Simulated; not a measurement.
# B₂H₂ (triplet): trial inputs and their diagnosis at distance B1–H3 = 1.292 Å

2 inputs are run for B₂H₂ (triplet) as typed; the log has to tell whether the result can be used and what must change.

The runs use an electronic-structure code, Gaussian basis; the settings change from run to run.

**1. The geometry**

The geometry derives from a PBE0/def2-TZVP stationary point (not a proven minimum). One bond is set to the value named and the two fragments are kept rigid.

4 atoms, charge 0, spin multiplicity 3.

Atoms are counted from 1 here; the program's logs count them from 0.

Bond lengths: B1–B2 1.585 Å, B1–H3 1.292 Å, B1–H4 1.197 Å. Angles: B2–B1–H3 118.9°, B2–B1–H4 118.9°, H3–B1–H4 122.2°.

**2. Try 1**

File in.yaml:

```yaml
crystal:
  periodic: [false, false, false]
  atoms:
    - {symbol: B, position_ang: [0.000000, -0.003551, 0.673668]}
    - {symbol: B, position_ang: [0.000000, -0.003551, -0.911414]}
    - {symbol: H, position_ang: [0.000000, 1.127591, 1.297993]}
    - {symbol: H, position_ang: [0.000000, -1.051419, 1.252030]}
basis:
  gaussian: {orbitals: 6-31G}
magnetization: {spin_polarized: false, initial_magnetization: 2}
correlation: {active_space: {ras: {orbitals: [3, 2, 15], electrons: 28, max_holes: 2, max_particles: 2}, fixed_orbitals: true}}
scf: {lower_state_search: light}
```

Run with:

```bash
> dft run in.yaml --threads 1 --pin off --events-out ev --progress --plain --max-ram 2393MiB
```

What it wrote:

```text
Functional definition: HF
  name "HF"
  cite "Fock, Z. Phys. 61, 126 (1930) doi:10.1007/BF01340294"
  parent pbe
  exchange = exact_x
  correlation = 0
316 factors; integrals over basis functions are off by at most 3.0e-4 eV
mean field evaluation 1: about -1368.9493 eV, gradient 1.1e1 eV
mean field evaluation 2: about -1368.9507 eV, gradient 1.1e1 eV
mean field evaluation 4: about -1370.3634 eV, gradient 2.2e0 eV
mean field evaluation 8: about -1370.5454 eV, gradient 1.8e-1 eV
mean field evaluation 16: about -1369.7647 eV, gradient 2.7e0 eV
mean field -1370.54572001 eV, -50.3666262211 hartree, gradient 3.6e-6 eV, S^2 2.000000; 2 other end points of the search recorded, 0 dependent functions left out
reference -1370.54572001 eV, -50.3666262211 hartree; 7, 5 occupied and 15, 17 virtual orbitals, 316 factors
Error: 28 electrons in 20 orbitals form no window around the highest filled level of the reference
```

It took 0.12 s on 1 thread of Intel Xeon 6975P-C, shared host.

What is wrong: The run stopped with an error. The electron count of the restricted space is wrong. To mend it, count the correlated electrons again.

**3. Try 2**

File in.yaml:

```yaml
crystal:
  periodic: [false, false, false]
  atoms:
    - {symbol: B, position_ang: [0.000000, -0.003551, 0.673668]}
    - {symbol: B, position_ang: [0.000000, -0.003551, -0.911414]}
    - {symbol: H, position_ang: [0.000000, 1.127591, 1.297993]}
    - {symbol: H, position_ang: [0.000000, -1.051419, 1.252030]}
basis:
  gaussian: {orbitals: def2-TZVP}
magnetization: {spin_polarized: false, initial_magnetization: 2}
correlation: {method: fic_mrcisd_q, electrons: all, active_space: {window: {electrons: 4, orbitals: 4}, places: [1, 2]}}
```

Same command.

What it wrote:

```text
Error: invalid value for `correlation.active_space`: name one of window, places and ras
```

Wall time 0.03 s (1 thread of Intel Xeon 6975P-C, shared host).

Diagnosis: The run was refused. The active space is defined twice. To mend it, keep one definition.

**4. Summary**

| try | level | ended | cause | time |
| --- | --- | --- | --- | --- |
| 1 | CISD/6-31G | stopped by an error | the electron count of the restricted space is wrong | 0.12 s |
| 2 | MRCISD+Q(4,4)/def2-TZVP | refused | the active space is defined twice | 0.03 s |

1 stopped by an error, 1 refused.
